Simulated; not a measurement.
## Antifluorite Mg2Ge

Level of theory: HSE06 (PAW).

Settings: plane-wave cutoff 500 eV, 8×8×8 k mesh, Fermi–Dirac smearing 0.05 eV, scalar-relativistic PAW data made under PBE.

Cell (relaxed at this level):

```
CELL_PARAMETERS angstrom
      0.00000     3.19088     3.19088
      3.19088     0.00000     3.19088
      3.19088     3.19088     0.00000
ATOMIC_POSITIONS crystal
  Mg 0.25000 0.25000 0.25000
  Mg 0.75000 0.75000 0.75000
  Ge 0.00000 0.00000 0.00000
```

```
Property                        Value
--------  ---------------------------
band gap  0.52 eV (on the SCF k mesh)
```

Measured, for comparison: band gap 0.74 eV (temperature not stated, not corrected to a static lattice, indirect, Γ–X; as tabulated in Ryu et al. (2019), arXiv:1905.06140).

Spin–orbit coupling is not included.

The computed numbers hold no vibrational or temperature effects.

Computing time: very roughly 16 core-minutes.
